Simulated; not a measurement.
Se, first-principles data

Se:
```cif
data_Se3
_chemical_formula_sum 'Se3'
_space_group_name_H-M_alt 'P 1'
_space_group_IT_number 1
_cell_length_a 4.52399
_cell_length_b 4.52399
_cell_length_c 5.04433
_cell_angle_alpha 90.000
_cell_angle_beta 90.000
_cell_angle_gamma 120.000
loop_
_space_group_symop_operation_xyz
  'x, y, z'
loop_
_atom_site_label
_atom_site_type_symbol
_atom_site_fract_x
_atom_site_fract_y
_atom_site_fract_z
_atom_site_occupancy
Se1 Se 0.21868 0.00000 0.83333 1
Se2 Se 0.00000 0.21868 0.16667 1
Se3 Se 0.78132 0.78132 0.50000 1
```

Space group P3_121 (No. 152), trigonal Se type; conventional cell a = b = 4.524 Å, c = 5.044 Å, α = β = 90.00°, γ = 120.00°.

Method: PBE in a plane-wave PAW code. Structure relaxed to zero pressure with the same functional. Other levels are named where they apply.

Cell and energy:

```
Property             Result
---------------  ----------
Volume per atom    29.80 Å³
Density          4.40 g/cm³
```

Electronic structure:

```
Property                                                       Result
----------------------------------------  ---------------------------
Band gap                                           1.03 eV (indirect)
Valence-band maximum                                             at L
Conduction-band minimum                   at H (2 equivalent valleys)
Smallest direct gap on the standard path                      1.21 eV
```

Measured values beside these (the calculation is for a static lattice, so differences also hold thermal and zero-point effects unless the basis says static lattice):

```tsv
quantity	measured	PBE	basis and source
gap (eV)	1.95	1.03 (no spin–orbit coupling)	optical gap; temperature not stated; as given in Hadeel Moustafa, Jiban Kangsabanik, Fabian Bertoldo et al., Physical Review Materials (2024), arXiv:2306.05092
```

The PBE relaxation kept the symmetry of its start. A crystal of weakly bound chains computed without a dispersion correction: the cell and the soft elastic constants depend strongly on that. Scalar-relativistic: spin–orbit coupling is off unless named, which matters more the heavier the elements.

Potentials: the earlier of the program's two PAW sets.
